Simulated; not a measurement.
**Question.** LiTaO$_{3}$ in space group R3c (No. 161; Li on 6a, Ta on 6a, O on 18b) is relaxed with PBE (plane waves, PAW). What lattice parameters of the conventional cell result?

**Answer.** a = 5.191 Å, c = 13.914 Å.

**Question.** Give the free coordinates with the occupied sites.

**Answer.** In one choice of origin and axes:

```json
[
 {"atom": "Li", "site": "6a", "symmetry": "3.", "x": "0.0000", "y": "0.0000", "z": "0.2183"},
 {"atom": "Ta", "site": "6a", "symmetry": "3.", "x": "0.0000", "y": "0.0000", "z": "0.0003"},
 {"atom": "O", "site": "18b", "symmetry": "1", "x": "0.0092", "y": "0.3829", "z": "0.2644"}
]
```

**Question.** Is it a metal or does it have a gap at this level?

**Answer.** A gap of 3.79 eV.

Measured, for comparison: gap (eV) 3.93 [experimental column, as cited; temperature not stated; as given in arXiv:1204.4024] against 3.79 (3.67 with spin–orbit coupling). The calculation is for a static lattice.

Symmetry was held in the PBE relaxation. No spin polarisation was allowed. Scalar-relativistic: spin–orbit coupling is off unless named, which matters more the heavier the elements.

Potentials: the earlier of the program's two PAW sets.
